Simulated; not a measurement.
**AlBH₂ (singlet): r2SCAN, PBE0 over a scan of the distance B1–H3, cc-pVDZ**

How well do these functionals follow the top wave-function level for AlBH₂ (singlet) over a scan of the distance B1–H3?

The runs use an electronic-structure code, Gaussian basis; cc-pVDZ, all electrons in the functionals.

To be run: r2SCAN, PBE0, at 0.987 Å; 1.107 Å; 1.206 Å; 1.350 Å; 1.463 Å; 1.700 Å; 1.926 Å; 2.230 Å; 2.688 Å; 3.255 Å; 4.124 Å.

12 further runs of the same task are left out: 7 that didn't finish, 5 set aside as unsound or not needed.

## (1) The system

The geometry derives from a PBE0/def2-TZVP stationary point (not a proven minimum). One bond is set to the value named and the two fragments are kept rigid.

4 atoms, charge 0, spin multiplicity 1.

Atoms are counted from 1 here; the program's logs count them from 0.

Bond lengths: B1–Al2 2.240 Å, B1–H3 1.206 Å, B1–H4 1.206 Å. Angles: Al2–B1–H3 123.6°, Al2–B1–H4 123.6°, H3–B1–H4 112.9°.

No dispersion term is added.

The geometry shown and the zero of energy belong to the point 1.206 Å. The yardstick, RCCSDT(Q), and other wave-function levels (R restricted, U unrestricted, valence and pair active spaces) come from earlier runs.

## (2) r2SCAN, 0.987 Å

The input, in.yaml:

```yaml
crystal:
  periodic: [false, false, false]
  atoms:
    - {symbol: B, position_ang: [0.000000, 0.004620, 1.487850]}
    - {symbol: Al, position_ang: [0.000000, 0.004620, -0.752601]}
    - {symbol: H, position_ang: [0.000000, 0.827118, 2.033439]}
    - {symbol: H, position_ang: [0.000000, -1.000360, 2.154486]}
basis:
  gaussian: {orbitals: cc-pVDZ}
magnetization: {spin_polarized: true, initial_magnetization: 0}
hamiltonian: {xc: {name: r2SCAN}}
output: {forces: true}
```

Command:

```sh
$ dft run in.yaml --threads 1 --pin off --events-out ev --progress --plain --max-ram 2393MiB
```

Standard output, cut to the lines that bear on the results:

```text
Functional definition: r2SCAN
  name "r2SCAN"
  cite "Furness, Kaplan, Ning, Perdew & Sun, J. Phys. Chem. Lett. 11, 8208 (2020) doi:10.1021/acs.jpclett.0c02405"
  cite "Furness, Kaplan, Ning, Perdew & Sun, J. Phys. Chem. Lett. 11, 9248 (2020) doi:10.1021/acs.jpclett.0c03077"
  parent r2scan
[...]
523 factors; their error is unknown
[...]
mean field -7300.63995353 eV, -268.2935697408 hartree, gradient 8.0e-6 eV, S^2 0.706581; 10 other end points of the search recorded, 0 dependent functions left out
[...]
reference -7300.63996593 eV, -268.2935701965 hartree; 10, 10 occupied and 32, 32 virtual orbitals, 523 factors
Total energy: -7300.63996593 eV, -268.2935701965 hartree
Atom 0 at     0.000000     0.004620     1.487850 Å, force     0.000000    -7.625776    -5.276520 eV/Å
Atom 1 at     0.000000     0.004620    -0.752601 Å, force     0.000000    -0.046334     0.558053 eV/Å
Atom 2 at     0.000000     0.827118     2.033439 Å, force    -0.000000     8.069365     4.915795 eV/Å
Atom 3 at     0.000000    -1.000360     2.154486 Å, force     0.000000    -0.397255    -0.197328 eV/Å
Dipole moment:     0.000000     0.041106    -0.080058 e Å
```

It took 16 s on 1 thread of Arm Neoverse V1, shared host.

From the report: ⟨S²⟩ of the determinant 0.707 (pure singlet: 0.00). The determinant is far from a pure spin state, so its energy mixes those of several spin states (harmless only where they are near-degenerate, as at dissociation).

## (3) r2SCAN, 1.107 Å

The input, in.yaml:

```yaml
crystal:
  periodic: [false, false, false]
  atoms:
    - {symbol: B, position_ang: [0.000000, 0.002088, 1.486171]}
    - {symbol: Al, position_ang: [0.000000, 0.002088, -0.754280]}
    - {symbol: H, position_ang: [0.000000, 0.924585, 2.098093]}
    - {symbol: H, position_ang: [0.000000, -1.002892, 2.152807]}
basis:
  gaussian: {orbitals: cc-pVDZ}
magnetization: {spin_polarized: true, initial_magnetization: 0}
hamiltonian: {xc: {name: r2SCAN}}
output: {forces: true}
```

Same command.

Standard output:

```text
Functional definition: r2SCAN
  name "r2SCAN"
  cite "Furness, Kaplan, Ning, Perdew & Sun, J. Phys. Chem. Lett. 11, 8208 (2020) doi:10.1021/acs.jpclett.0c02405"
  cite "Furness, Kaplan, Ning, Perdew & Sun, J. Phys. Chem. Lett. 11, 9248 (2020) doi:10.1021/acs.jpclett.0c03077"
  parent r2scan
  parameter k0 = 0.174
  parameter k1 = 0.065
  parameter a1 = 4.9479
  exchange = r2scan_x(k0 = k0, k1 = k1, a1 = a1)
  correlation = r2scan_c
523 factors; their error is unknown
mean field evaluation 1: about -7281.2988 eV, gradient 4.0e1 eV
mean field evaluation 2: about -7137.9162 eV, gradient 7.9e1 eV
mean field evaluation 4: about -7301.0211 eV, gradient 4.1e0 eV
mean field evaluation 8: about -7301.2061 eV, gradient 4.9e-2 eV
mean field evaluation 16: about -7301.2410 eV, gradient 4.5e-1 eV
mean field evaluation 32: about -7299.4763 eV, gradient 1.4e1 eV
mean field evaluation 64: about -7298.2591 eV, gradient 4.1e0 eV
mean field evaluation 96: about -7300.9127 eV, gradient 6.0e-2 eV
mean field evaluation 128: about -7301.1742 eV, gradient 2.9e0 eV
mean field -7301.36365678 eV, -268.3201653445 hartree, gradient 2.8e-5 eV, S^2 0.699056; 11 other end points of the search recorded, 0 dependent functions left out
the calculation of the forces begins
reference -7301.36366915 eV, -268.3201657992 hartree; 10, 10 occupied and 32, 32 virtual orbitals, 523 factors
Total energy: -7301.36366915 eV, -268.3201657992 hartree
Atom 0 at     0.000000     0.002088     1.486171 Å, force    -0.000000    -2.462809    -1.943475 eV/Å
Atom 1 at     0.000000     0.002088    -0.754280 Å, force     0.000000    -0.022473     0.544513 eV/Å
Atom 2 at     0.000000     0.924585     2.098093 Å, force     0.000001     2.845343     1.534326 eV/Å
Atom 3 at     0.000000    -1.002892     2.152807 Å, force    -0.000001    -0.360062    -0.135364 eV/Å
Dipole moment:    -0.000000     0.020297    -0.100354 e Å
```

It took 17 s on 1 thread of Arm Neoverse V1, shared host.

From the report: ⟨S²⟩ of the determinant 0.699 (pure singlet: 0.00). The determinant is far from a pure spin state, so its energy mixes those of several spin states (harmless only where they are near-degenerate, as at dissociation).

## (4) r2SCAN, 1.206 Å

The input, in.yaml:

```yaml
crystal:
  periodic: [false, false, false]
  atoms:
    - {symbol: B, position_ang: [0.000000, 0.000000, 1.484785]}
    - {symbol: Al, position_ang: [0.000000, 0.000000, -0.755666]}
    - {symbol: H, position_ang: [0.000000, 1.004980, 2.151421]}
    - {symbol: H, position_ang: [0.000000, -1.004980, 2.151421]}
basis:
  gaussian: {orbitals: cc-pVDZ}
magnetization: {spin_polarized: true, initial_magnetization: 0}
hamiltonian: {xc: {name: r2SCAN}}
output: {forces: true}
```

Same command.

Standard output:

```text
Functional definition: r2SCAN
  name "r2SCAN"
  cite "Furness, Kaplan, Ning, Perdew & Sun, J. Phys. Chem. Lett. 11, 8208 (2020) doi:10.1021/acs.jpclett.0c02405"
  cite "Furness, Kaplan, Ning, Perdew & Sun, J. Phys. Chem. Lett. 11, 9248 (2020) doi:10.1021/acs.jpclett.0c03077"
  parent r2scan
  parameter k0 = 0.174
  parameter k1 = 0.065
  parameter a1 = 4.9479
  exchange = r2scan_x(k0 = k0, k1 = k1, a1 = a1)
  correlation = r2scan_c
523 factors; their error is unknown
mean field evaluation 1: about -7282.6709 eV, gradient 3.8e1 eV
mean field evaluation 2: about -7143.4938 eV, gradient 7.9e1 eV
mean field evaluation 4: about -7301.1463 eV, gradient 4.5e0 eV
mean field evaluation 8: about -7301.3704 eV, gradient 8.9e-3 eV
mean field evaluation 16: about -7301.4037 eV, gradient 4.5e-1 eV
mean field evaluation 32: about -7299.6572 eV, gradient 1.4e1 eV
mean field evaluation 64: about -7298.4048 eV, gradient 4.1e0 eV
mean field evaluation 96: about -7297.9043 eV, gradient 8.0e0 eV
mean field evaluation 128: about -7298.8586 eV, gradient 3.6e-1 eV
mean field -7301.52188393 eV, -268.3259800851 hartree, gradient 2.9e-5 eV, S^2 0.691495; 13 other end points of the search recorded, 0 dependent functions left out
the calculation of the forces begins
reference -7301.52189628 eV, -268.3259805391 hartree; 10, 10 occupied and 32, 32 virtual orbitals, 523 factors
Total energy: -7301.52189628 eV, -268.3259805391 hartree
Atom 0 at     0.000000     0.000000     1.484785 Å, force    -0.000000     0.000000    -0.373534 eV/Å
Atom 1 at     0.000000     0.000000    -0.755666 Å, force     0.000000    -0.000000     0.536398 eV/Å
Atom 2 at     0.000000     1.004980     2.151421 Å, force     0.000000     0.318835    -0.081432 eV/Å
Atom 3 at     0.000000    -1.004980     2.151421 Å, force     0.000000    -0.318835    -0.081432 eV/Å
Dipole moment:    -0.000000     0.000000    -0.120736 e Å
```

It took 17 s on 1 thread of Arm Neoverse V1, shared host.

From the report: ⟨S²⟩ of the determinant 0.691 (pure singlet: 0.00). The determinant is far from a pure spin state, so its energy mixes those of several spin states (harmless only where they are near-degenerate, as at dissociation).

## (5) r2SCAN, 1.350 Å

The input, in.yaml:

```yaml
crystal:
  periodic: [false, false, false]
  atoms:
    - {symbol: B, position_ang: [0.000000, -0.003039, 1.482770]}
    - {symbol: Al, position_ang: [0.000000, -0.003039, -0.757681]}
    - {symbol: H, position_ang: [0.000000, 1.121957, 2.229016]}
    - {symbol: H, position_ang: [0.000000, -1.008019, 2.149406]}
basis:
  gaussian: {orbitals: cc-pVDZ}
magnetization: {spin_polarized: true, initial_magnetization: 0}
hamiltonian: {xc: {name: r2SCAN}}
```

Same command.

Standard output, cut to the lines that bear on the results:

```text
Functional definition: r2SCAN
  name "r2SCAN"
  cite "Furness, Kaplan, Ning, Perdew & Sun, J. Phys. Chem. Lett. 11, 8208 (2020) doi:10.1021/acs.jpclett.0c02405"
  cite "Furness, Kaplan, Ning, Perdew & Sun, J. Phys. Chem. Lett. 11, 9248 (2020) doi:10.1021/acs.jpclett.0c03077"
  parent r2scan
[...]
523 factors; their error is unknown
[...]
mean field -7301.36087904 eV, -268.3200632647 hartree, gradient 2.0e-5 eV, S^2 0.678967; 10 other end points of the search recorded, 0 dependent functions left out
reference -7301.36089139 eV, -268.3200637184 hartree; 10, 10 occupied and 32, 32 virtual orbitals, 523 factors
Total energy: -7301.36089139 eV, -268.3200637184 hartree
```

It took 17 s on 1 thread of Arm Neoverse V1, shared host.

From the report: ⟨S²⟩ of the determinant 0.679 (pure singlet: 0.00). The determinant is far from a pure spin state, so its energy mixes those of several spin states (harmless only where they are near-degenerate, as at dissociation).

From 1.206 Å: +3.7 kcal/mol.

## (6) r2SCAN, 1.463 Å

The input, in.yaml:

```yaml
crystal:
  periodic: [false, false, false]
  atoms:
    - {symbol: B, position_ang: [0.000000, -0.005423, 1.481188]}
    - {symbol: Al, position_ang: [0.000000, -0.005423, -0.759263]}
    - {symbol: H, position_ang: [0.000000, 1.213739, 2.289898]}
    - {symbol: H, position_ang: [0.000000, -1.010403, 2.147824]}
basis:
  gaussian: {orbitals: cc-pVDZ}
magnetization: {spin_polarized: true, initial_magnetization: 0}
hamiltonian: {xc: {name: r2SCAN}}
```

Launched as before.

Standard output, cut to the lines that bear on the results:

```text
Functional definition: r2SCAN
  name "r2SCAN"
  cite "Furness, Kaplan, Ning, Perdew & Sun, J. Phys. Chem. Lett. 11, 8208 (2020) doi:10.1021/acs.jpclett.0c02405"
  cite "Furness, Kaplan, Ning, Perdew & Sun, J. Phys. Chem. Lett. 11, 9248 (2020) doi:10.1021/acs.jpclett.0c03077"
  parent r2scan
[...]
523 factors; their error is unknown
[...]
mean field -7301.06089539 eV, -268.3090390689 hartree, gradient 1.3e-5 eV, S^2 0.668203; 10 other end points of the search recorded, 0 dependent functions left out
reference -7301.06090775 eV, -268.3090395230 hartree; 10, 10 occupied and 32, 32 virtual orbitals, 523 factors
Total energy: -7301.06090775 eV, -268.3090395230 hartree
```

It took 13 s on 1 thread of Arm Neoverse V1, shared host.

From the report: ⟨S²⟩ of the determinant 0.668 (pure singlet: 0.00). The determinant is far from a pure spin state, so its energy mixes those of several spin states (harmless only where they are near-degenerate, as at dissociation).

From 1.206 Å: +10.6 kcal/mol.

## (7) r2SCAN, 1.700 Å

The input, in.yaml:

```yaml
crystal:
  periodic: [false, false, false]
  atoms:
    - {symbol: B, position_ang: [0.000000, -0.010424, 1.477871]}
    - {symbol: Al, position_ang: [0.000000, -0.010424, -0.762580]}
    - {symbol: H, position_ang: [0.000000, 1.406238, 2.417589]}
    - {symbol: H, position_ang: [0.000000, -1.015404, 2.144507]}
basis:
  gaussian: {orbitals: cc-pVDZ}
magnetization: {spin_polarized: true, initial_magnetization: 0}
hamiltonian: {xc: {name: r2SCAN}}
```

Same command.

Standard output, cut to the lines that bear on the results:

```text
Functional definition: r2SCAN
  name "r2SCAN"
  cite "Furness, Kaplan, Ning, Perdew & Sun, J. Phys. Chem. Lett. 11, 8208 (2020) doi:10.1021/acs.jpclett.0c02405"
  cite "Furness, Kaplan, Ning, Perdew & Sun, J. Phys. Chem. Lett. 11, 9248 (2020) doi:10.1021/acs.jpclett.0c03077"
  parent r2scan
[...]
523 factors; their error is unknown
[...]
mean field -7300.25236157 eV, -268.2793259991 hartree, gradient 2.1e-5 eV, S^2 0.644023; 12 other end points of the search recorded, 0 dependent functions left out
reference -7300.25237401 eV, -268.2793264561 hartree; 10, 10 occupied and 32, 32 virtual orbitals, 523 factors
Total energy: -7300.25237401 eV, -268.2793264561 hartree
```

Wall time 13 s (1 thread of Arm Neoverse V1, shared host).

From the report: ⟨S²⟩ of the determinant 0.644 (pure singlet: 0.00). The determinant is far from a pure spin state, so its energy mixes those of several spin states (harmless only where they are near-degenerate, as at dissociation).

From 1.206 Å: +29.3 kcal/mol.

## (8) r2SCAN, 1.926 Å

The input, in.yaml:

```yaml
crystal:
  periodic: [false, false, false]
  atoms:
    - {symbol: B, position_ang: [0.000000, -0.015192, 1.474708]}
    - {symbol: Al, position_ang: [0.000000, -0.015192, -0.765743]}
    - {symbol: H, position_ang: [0.000000, 1.589802, 2.539353]}
    - {symbol: H, position_ang: [0.000000, -1.020172, 2.141344]}
basis:
  gaussian: {orbitals: cc-pVDZ}
magnetization: {spin_polarized: true, initial_magnetization: 0}
hamiltonian: {xc: {name: r2SCAN}}
```

The command is unchanged.

Standard output, cut to the lines that bear on the results:

```text
Functional definition: r2SCAN
  name "r2SCAN"
  cite "Furness, Kaplan, Ning, Perdew & Sun, J. Phys. Chem. Lett. 11, 8208 (2020) doi:10.1021/acs.jpclett.0c02405"
  cite "Furness, Kaplan, Ning, Perdew & Sun, J. Phys. Chem. Lett. 11, 9248 (2020) doi:10.1021/acs.jpclett.0c03077"
  parent r2scan
[...]
523 factors; their error is unknown
[...]
mean field -7299.46724903 eV, -268.2504736453 hartree, gradient 1.7e-5 eV, S^2 0.620263; 11 other end points of the search recorded, 0 dependent functions left out
reference -7299.46726155 eV, -268.2504741054 hartree; 10, 10 occupied and 32, 32 virtual orbitals, 523 factors
Total energy: -7299.46726155 eV, -268.2504741054 hartree
```

Run time: 14 s. Hardware: 1 thread of Arm Neoverse V1, shared host.

From the report: ⟨S²⟩ of the determinant 0.620 (pure singlet: 0.00). The determinant is far from a pure spin state, so its energy mixes those of several spin states (harmless only where they are near-degenerate, as at dissociation).

From 1.206 Å: +47.4 kcal/mol.

## (9) r2SCAN, 2.230 Å

The input, in.yaml:

```yaml
crystal:
  periodic: [false, false, false]
  atoms:
    - {symbol: B, position_ang: [0.000000, -0.021607, 1.470453]}
    - {symbol: Al, position_ang: [0.000000, -0.021607, -0.769998]}
    - {symbol: H, position_ang: [0.000000, 1.836720, 2.703142]}
    - {symbol: H, position_ang: [0.000000, -1.026587, 2.137089]}
basis:
  gaussian: {orbitals: cc-pVDZ}
magnetization: {spin_polarized: true, initial_magnetization: 0}
hamiltonian: {xc: {name: r2SCAN}}
```

Same command.

Standard output, cut to the lines that bear on the results:

```text
Functional definition: r2SCAN
  name "r2SCAN"
  cite "Furness, Kaplan, Ning, Perdew & Sun, J. Phys. Chem. Lett. 11, 8208 (2020) doi:10.1021/acs.jpclett.0c02405"
  cite "Furness, Kaplan, Ning, Perdew & Sun, J. Phys. Chem. Lett. 11, 9248 (2020) doi:10.1021/acs.jpclett.0c03077"
  parent r2scan
[...]
523 factors; their error is unknown
[...]
mean field -7298.55344014 eV, -268.2168917881 hartree, gradient 1.4e-5 eV, S^2 0.693018; 17 other end points of the search recorded, 0 dependent functions left out
reference -7298.55345293 eV, -268.2168922578 hartree; 10, 10 occupied and 32, 32 virtual orbitals, 523 factors
Total energy: -7298.55345293 eV, -268.2168922578 hartree
```

It took 16 s on 1 thread of Arm Neoverse V1, shared host.

From the report: ⟨S²⟩ of the determinant 0.693 (pure singlet: 0.00). The determinant is far from a pure spin state, so its energy mixes those of several spin states (harmless only where they are near-degenerate, as at dissociation).

From 1.206 Å: +68.5 kcal/mol.

(Part 1 of 3 ends here.)
